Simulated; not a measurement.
# BH (quintet): inputs that go wrong

3 inputs are run for BH (quintet) as typed; the log has to tell whether the result can be used and what must change.

Method: the settings change from run to run; program: unnamed code, Gaussian basis.

20 further runs of the same task are left out: 2 for a known fault of the program, 9 that didn't finish, 9 set aside as unsound or not needed.

## (1) The geometry

The geometry is a PBE0/def2-TZVPD stationary point (not a proven minimum) of the parent state, kept for this charge and spin.

2 atoms, charge 0, spin multiplicity 5.

Atoms are counted from 1 here; the program's logs count them from 0.

Bond lengths: B1–H2 1.206 Å.

## (2) Input 1

The input, in.yaml:

```yaml
crystal:
  periodic: [false, false, false]
  atoms:
    - {symbol: B, position_ang: [0.000000, 0.000000, 0.000000]}
    - {symbol: H, position_ang: [0.000000, 0.000000, 1.205800]}
basis:
  gaussian: {orbitals: def2-SVPD}
magnetization: {spin_polarized: false, initial_magnetization: 5}
correlation: {method: ccsd_t, electrons: valence}
```

On the command line:

```sh
> dft run in.yaml --threads 1 --pin off --events-out ev --progress --plain --max-ram 2393MiB
```

Log:

```text
Error: a molecule whose nuclei and cores have a total charge of 6 cannot have a net charge of 0 together with 5 unpaired electrons
```

Run time: 0.08 s. Hardware: 1 thread of AMD EPYC, shared host.

What is wrong: The run was refused. The number of unpaired electrons doesn't fit the electron count. Cure: make charge and initial_magnetization agree.

## (3) Input 2

The input, in.yaml:

```yaml
crystal:
  periodic: [false, false, false]
  atoms:
    - {symbol: B, position_ang: [0.000000, 0.000000, 0.000000]}
    - {symbol: H, position_ang: [0.000000, 0.000000, 1.205800]}
basis:
  gaussian: {orbitals: pcseg-2, fitting: {mean_field: def2-universal-jkfit}}
magnetization: {spin_polarized: false, initial_magnetization: 4}
hamiltonian: {xc: hf}
frozen_core: true
output: {forces: true, orbitals: {seedname: orbitals}}
```

Launched as before.

Log:

```text
Error: YAML parse error: error: line 10 column 1: unknown field `frozen_core`, expected one of crystal, accuracy, basis, kpoints, hamiltonian, magnetization, projection, total_charge, correlation, batch, efield, external_charges, scf, relax, neb, saddle, md, ramp, phonons, dielectric, real_time, elastic, magnetic_configurations, gw, evaluate, workflow, output, checkpoint, execution
  --> <input>:10:1
   |
 8 | magnetization: {spin_polarized: false, initial_magnetization: 4}
 9 | hamiltonian: {xc: hf}
10 | frozen_core: true
   | ^ unknown field `frozen_core`, expected one of crystal, accuracy, basis, kpoints, hamiltonian, magnetization, projection, total_charge, correlation, batch, efield, external_charges, scf, relax, neb, saddle, md, ramp, phonons, dielectric, real_time, elastic, magnetic_configurations, gw, evaluate, workflow, output, checkpoint, execution
11 | output: {forces: true, orbitals: {seedname: orbitals}}
   |
```

Wall time 0.07 s (1 thread of AMD EPYC, shared host).

Diagnosis: The run was refused. The input holds a key that the program doesn't read here. Cure: remove it or spell it as the reference does.

## (4) Input 3

The input, in.yaml:

```yaml
crystal:
  periodic: [false, false, false]
  atoms:
    - {symbol: B, position_ang: [0.000000, 0.000000, 0.000000]}
    - {symbol: H, position_ang: [0.000000, 0.000000, 0.638109]}
basis:
  gaussian: {orbitals: def2-mTZVP}
magnetization: {spin_polarized: true, initial_magnetization: 4}
correlation: {method: ccsdt, electrons: outside_noble_gas}
```

Same command.

Log, shortened:

```text
Functional definition: HF
  name "HF"
  cite "Fock, Z. Phys. 61, 126 (1930) doi:10.1007/BF01340294"
  parent pbe
[...]
341 factors; integrals over basis functions are off by at most 2.0e-7 eV
[...]
mean field -664.04000246 eV, -24.4030199878 hartree, gradient 1.6e-6 eV, S^2 6.000009; 0 other end points of the search recorded, 0 dependent functions left out
1 core orbitals not correlated: weight in the atoms' cores, before any rotation towards them, 1.000 or more for the frozen orbitals, at most 0.000 for the correlated occupied ones
reference -664.04000246 eV, -24.4030199878 hartree; 4, 0 occupied and 17, 21 virtual orbitals, 341 factors
second order -0.44886407 eV of doubles, -0.00000000 eV of singles
cycle   1  -0.54776020 eV  change   -9.9e-2 eV  update   1.9e-2
[...]
cycle   8  -0.58336844 eV  change    1.5e-7 eV  update   1.9e-7
Total energy: -664.62337090 eV, -24.4244583825 hartree
```

Run time: 2 s. Hardware: 1 thread of AMD EPYC, shared host.

**Diagnosis.** The run converged, which proves nothing about the input. The coordinates are scaled by the bohr-ångström factor. The shortest distance is 0.64 Å, against 1.21 Å in the geometry of step 1. Its energy belongs to another geometry. Cure: restore the coordinates in ångström.

## (5) Summary

| input | level | ended | cause | time |
| --- | --- | --- | --- | --- |
| 1 | CCSD(T) on ROHF/def2-SVPD | refused | the number of unpaired electrons doesn't fit the electron count | 0.08 s |
| 2 | HF/pcseg-2 | refused | the input holds a key that the program doesn't read here | 0.07 s |
| 3 | CCSDT on UHF/def2-mTZVP | converged | the coordinates are scaled by the bohr-ångström factor | 2 s |

2 refused, 1 converged. The input that converges on a wrong geometry or spin is the dangerous one: no error points at it, so geometry and ⟨S²⟩ have to be checked.
